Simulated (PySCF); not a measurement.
# N2O (SMILES N#[N+][O-]) at wB97X/cc-pVTZ

Aim: the vertical ionisation energy of N2O at wB97X/cc-pVTZ, from 2 runs. The job is set up through a Python script.

Program for the calculation: PySCF 2.14.0.

1 further run of the same task is left out (set aside as unsound or not needed).

**The experiment to reproduce.**

NIST CCCBDB quotes, for the gas: dipole moment 0.17 D.

The results are compared with them further down.

## (1) Starting point

The species is N2O (3 atoms), meant as a singlet with charge 0. SMILES: `N#[N+][O-]`. Geometry: relaxed at PBE0-D4/def2-TZVP.

Bond lengths: N1–N2 1.118 Å, N2–O3 1.174 Å. Angles: N1–N2–O3 180.0°.

## (2) The energy at wB97X/cc-pVTZ

File input.py:

```python
# N#[N+][O-]
from pyscf import gto, dft

molecule = gto.M(
    atom=[
    ('N', (-0.511700, 1.001300, -0.167900)),
    ('N', (-0.008400, 0.016500, -0.002800)),
    ('O', (0.520100, -1.017800, 0.170700)),
],
    max_memory=1860,
    verbose=3,
    basis='cc-pvtz',
    charge=0,
    spin=0,
)

mf = dft.RKS(molecule, xc='wb97x')
mf.conv_tol = 1e-10
mf.grids.level = 5
mf.kernel()
if not mf.converged:
    mf = mf.newton().run(mf.mo_coeff, mf.mo_occ)

etot = mf.e_tot
print('Final energy', etot)
```

On the command line:

```bash
$ OMP_NUM_THREADS=1 python input.py
```

Standard output:

```text
converged SCF energy = -184.683266798883
Final energy -184.6832667988829
```

Wall time 6.6 s (1 thread of AMD EPYC 9B45 (Zen 5), shared host); peak memory 0.43 GiB.

## (3) The doublet cation at the same level

File input.py:

```python
from pyscf import gto, dft

mol = gto.M(
    atom='''
N     -0.966973     1.892183    -0.317285
N     -0.015874     0.031180    -0.005291
O      0.982847    -1.923363     0.322576
''',
    spin=1,
    charge=1,
    unit='bohr',
    verbose=3,
    basis='cc-pvtz',
    max_memory=1860,
)

myscf = dft.UKS(mol, xc='wb97x')
myscf.conv_tol = 1e-10
myscf.grids.level = 5
myscf.kernel()
if not myscf.converged:
    myscf = myscf.newton().run(myscf.mo_coeff, myscf.mo_occ)

e_final = myscf.e_tot
print('E = %.10f Eh' % e_final)
```

On the command line:

```bash
$ OMP_NUM_THREADS=1 python input.py
```

Standard output:

```text
WARN: HOMO -0.353134063182908 >= LUMO -0.353134063182906

converged SCF energy = -184.213632431738  <S^2> = 0.77587187  2S+1 = 2.0257067
E = -184.2136324317 Eh
```

It took 12 s on 1 thread of AMD EPYC 9B45 (Zen 5), shared host; peak memory 0.44 GiB.

## (4) Outcome

Level: wB97X/cc-pVTZ.

| quantity | value |
| --- | --- |
| singlet N2O: total energy | -184.68327 Eh |
| singlet N2O: dipole moment | 0.09 D |
| singlet N2O: HOMO energy | -12.10 eV |
| singlet N2O: LUMO energy | 2.32 eV |
| singlet N2O: HOMO–LUMO gap | 14.42 eV |
| doublet cation: total energy | -184.21363 Eh |
| doublet cation: HOMO energy (highest over α and β) | -21.86 eV |
| doublet cation: LUMO energy (lowest over α and β) | -13.41 eV |
| doublet cation: ⟨S²⟩ | 0.776 |
| vertical ionisation energy (to the doublet cation) | 12.779 eV |

**Reading.** Removing an electron at fixed nuclei costs 12.78 eV (1233 kJ/mol). −ε(HOMO) before ionisation, 12.10 eV, is 0.68 eV below this ionisation energy. At wB97X/cc-pVTZ: The measured dipole moment is 0.17 D (NIST CCCBDB); the computed value is 0.08 D (47 %) too low. Mulliken charges (doublet cation) run from +0.22 on O3 to +0.53 on N2; they depend strongly on the basis.
